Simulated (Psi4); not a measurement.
# SF4 (SMILES FS(F)(F)F) at TPSSh/6-311+G(d,p)

We compute energy and forces of SF4. The job is set up through a QCSchema input.

The results are computed with Psi4 1.11.

3 further runs of the same task are left out: 2 that didn't finish, 1 set aside as unsound or not needed.

**Measured values to compare with.**

NIST CCCBDB quotes, for the gas: dipole moment 0.63 D.

How close the calculation comes is told below.

## 1. The molecule

The species is SF4 (5 atoms), meant as a singlet with charge 0. SMILES: `FS(F)(F)F`. The coordinates come from a PBE0-D4/def2-TZVP relaxation.

Bond lengths: F1–S2 1.553 Å, S2–F3 1.649 Å, S2–F4 1.649 Å, S2–F5 1.553 Å. Angles: F1–S2–F3 87.6°, F1–S2–F4 87.6°, F1–S2–F5 101.3°, F3–S2–F4 172.5°, F3–S2–F5 87.6°, F4–S2–F5 87.6°.

## 2. Energy and forces at TPSSh/6-311+G(d,p)

The input, job.json:

```json
{
  "schema_name": "qcschema_input",
  "schema_version": 1,
  "molecule": {
    "schema_name": "qcschema_molecule",
    "schema_version": 2,
    "symbols": ["F", "S", "F", "F", "F"],
    "geometry": [-1.0605143, -0.43085756, 2.2162708, 0.12094247, -0.67538812, -0.45920345, 2.90394214, -0.87305347, 0.92861142, -2.72139459, -0.14607583, -1.62176296, 0.75702429, 2.125186, -1.06410478],
    "molecular_charge": 0,
    "molecular_multiplicity": 1,
    "fix_symmetry": "c1",
    "fix_com": true,
    "fix_orientation": true
  },
  "driver": "gradient",
  "model": {
    "method": "tpssh",
    "basis": "6-311+G**"
  },
  "keywords": {
    "reference": "rks",
    "puream": true,
    "e_convergence": 1e-09,
    "d_convergence": 1e-08,
    "scf_type": "pk",
    "dft_radial_points": 99,
    "dft_spherical_points": 590,
    "scf_properties": ["WIBERG_LOWDIN_INDICES", "DIPOLE", "MULLIKEN_CHARGES"]
  }
}
```

Started as:

```sh
$ psi4 --qcschema job.json -n 1 --memory 1600MB
```

stdout:

```text
[...]
  Running in c1 symmetry.
[...]
  Nuclear repulsion =  298.719038884987754
[...]
  Multiplicity = 1
[...]
  Nalpha       = 26
  Nbeta        = 26
[...]
    Number of basis functions: 118
[...]
   @RKS iter   1:  -797.41851852526963    2.75087e-01   6.81043e-03 ADIIS/DIIS
[...]
   @RKS iter  11:  -797.60248889911918   -2.27374e-11   3.57237e-09 DIIS
[...]
    Orbital Energies [Eh]
    ---------------------
    Doubly Occupied:
       1A    -89.013885     2A    -24.694669     3A    -24.694664
       4A    -24.620950     5A    -24.620928     6A     -8.143035
       7A     -6.093964     8A     -6.092957     9A     -6.084881
      10A     -1.349252    11A     -1.280343    12A     -1.207694
      13A     -1.190941    14A     -0.789466    15A     -0.630197
      16A     -0.607909    17A     -0.594445    18A     -0.520746
      19A     -0.503202    20A     -0.484936    21A     -0.481283
      22A     -0.433093    23A     -0.423277    24A     -0.410324
      25A     -0.403134    26A     -0.343042
[...]
  @RKS Final Energy:  -797.60248889911918
   => Energetics <=
    Nuclear Repulsion Energy =            298.7190388849877536
    One-Electron Energy =               -1699.5375514250326887
    Two-Electron Energy =                 664.3372723205787906
    DFT Exchange-Correlation Energy =     -61.1212486796529149
    Empirical Dispersion Energy =           0.0000000000000000
    VV10 Nonlocal Energy =                  0.0000000000000000
    Total Energy =                       -797.6024888991191801
[...]
 Multipole Moments:
 ------------------------------------------------------------------------------------
     Multipole            Electronic (a.u.)      Nuclear  (a.u.)        Total (a.u.)
 ------------------------------------------------------------------------------------
 L = 1.  Multiply by 2.5417464519 to convert [e a0] to [Debye]
 Dipole X            :         -0.7982841            0.8465974            0.0483132
 Dipole Y            :          4.4602122           -4.7294177           -0.2692055
 Dipole Z            :          3.0331933           -3.2161249           -0.1829316
 Magnitude           :                                                    0.3290437
[...]
  Mulliken Charges: (a.u.)
   Center  Symbol    Alpha    Beta     Spin     Total
       1     F     4.57636  4.57636  0.00000 -0.15271
       2     S     7.66663  7.66663  0.00000  0.66674
       3     F     4.59032  4.59032  0.00000 -0.18064
       4     F     4.59034  4.59034  0.00000 -0.18068
       5     F     4.57636  4.57636  0.00000 -0.15271
   Total alpha = 26.00000, Total beta = 26.00000, Total charge = -0.00000
  Wiberg Bond Indices using Orthogonal Lowdin Orbitals:
[...]
  -Total Gradient:
     Atom            X                  Y                   Z
    ------   -----------------  -----------------  -----------------
       1        0.013276933573    -0.001636290447    -0.029763273482
       2       -0.006059990932     0.033934641723     0.023086324555
       3       -0.024220944753     0.002455543075    -0.011512482680
       4        0.024464620643    -0.003828890951     0.010564244607
       5       -0.007478087578    -0.030828009572     0.007691216341
[...]
```

The result, in JSON:

```text
{
 "driver": "gradient",
 "model": {
  "method": "tpssh",
  "basis": "6-311+G**"
 },
 "success": true,
 "return_result": [0.013276933572765076, -0.0016362904469031311, -0.029763273481976882, -0.0060599909323008, 0.03393464172255661, 0.023086324555312426, -0.024220944752583823, 0.0024555430753354715, -0.011512482679700918, 0.02446462064349239, -0.0038288909513360778, 0.010564244606625278, -0.007478087577918527, -0.03082800957151577, 0.007691216340795351],
 "properties": {
  "calcinfo_nbasis": 118,
  "calcinfo_nmo": 118,
  "calcinfo_nalpha": 26,
  "calcinfo_nbeta": 26,
  "calcinfo_natom": 5,
  "nuclear_repulsion_energy": 298.71903888498775,
  "return_energy": -797.6024888991192,
  "return_gradient": [0.013276933572765076, -0.0016362904469031311, -0.029763273481976882, -0.0060599909323008, 0.03393464172255661, 0.023086324555312426, -0.024220944752583823, 0.0024555430753354715, -0.011512482679700918, 0.02446462064349239, -0.0038288909513360778, 0.010564244606625278, -0.007478087577918527, -0.03082800957151577, 0.007691216340795351],
  "scf_one_electron_energy": -1699.5375514250327,
  "scf_two_electron_energy": 664.3372723205788,
  "scf_xc_energy": -61.121248679652915,
  "scf_dipole_moment": [0.04831323784820418, -0.26920547198878175, -0.18293161491844412],
  "scf_total_energy": -797.6024888991192,
  "scf_total_gradient": [0.013276933572765076, -0.0016362904469031311, -0.029763273481976882, -0.0060599909323008, 0.03393464172255661, 0.023086324555312426, -0.024220944752583823, 0.0024555430753354715, -0.011512482679700918, 0.02446462064349239, -0.0038288909513360778, 0.010564244606625278, -0.007478087577918527, -0.03082800957151577, 0.007691216340795351],
  "scf_iterations": 11
 }
}
```

Run time: 2.4 min. Hardware: 1 thread of AMD EPYC, shared host; peak memory 0.7 GiB.

## 3. What came out

Level: TPSSh/6-311+G**.

```
                quantity          value
            total energy  -797.60249 Eh
           dipole moment         0.84 D
             HOMO energy       -9.33 eV
             LUMO energy       -2.94 eV
           HOMO–LUMO gap        6.39 eV
largest force on an atom     2.133 eV/Å
```

**Reading.** The largest force is 2.13 eV/Å: the shape isn't a stationary point for this species at this level. The measured dipole moment is 0.63 D (NIST CCCBDB); the computed value is 0.21 D (33 %) too high.
